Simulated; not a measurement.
According to the unnamed program at the PBE level (PAW), Cu3Au in the Cu3Au type structure (Pm-3m) relaxes to a = 3.780 Å. Cu has 12 nearest neighbours from 2.67 Å (cuboctahedral); Au has 12 nearest neighbours from 2.67 Å (cuboctahedral). Its formation energy from the elements is -0.044 eV/atom, with no fitted shifts.

Electronic character: metallic (no gap). Gap from PBE with spin–orbit coupling: none (metallic).

An equation-of-state fit gives a bulk modulus of 141 GPa.

Measured, for comparison: a (Å) 3.750 [temperature not stated; as given in Niraj K. Nepal, Santosh Adhikari, Jefferson E. Bates et al., Physical review. B. (2019), arXiv:1905.09348] against 3.780; ΔH_f (eV/atom) -0.07 [room temperature; 320 K; as given in Niraj K. Nepal, Santosh Adhikari, Jefferson E. Bates et al., Physical review. B. (2019), arXiv:1905.09348] against -0.04. The calculation is for a static lattice.

Symmetry was held in the PBE relaxation. No spin polarisation was allowed. The references are the lowest solids computed at this level, not always the standard phases. Scalar-relativistic: spin–orbit coupling is off unless named, which matters more the heavier the elements.

Potentials: the earlier of the program's two PAW sets.
